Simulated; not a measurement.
Problem. CaSe (rock salt, Fm-3m) is relaxed with DFT-PBEsol with PAW potentials. What lattice parameters of the conventional cell result?

Solution. a = 5.868 Å.

Problem. Is it a metal or does it have a gap at this level?

Solution. A gap of 1.88 eV, indirect.

Measured, for comparison: gap (eV) 3.85 [indirect; temperature not stated; as given in arXiv:2211.14644] against 1.88; a (Å) 5.916 [room temperature; as given in M J Lucero, T M Henderson, G E Scuseria, Journal of Physics Condensed Matter (2012), arXiv:1111.4515] against 5.868. The calculation is for a static lattice.

The cell was relaxed with PBEsol under the symmetry of its start. Spin–orbit coupling is left out wherever it is not named.

Potentials: the later of the program's two PAW sets.
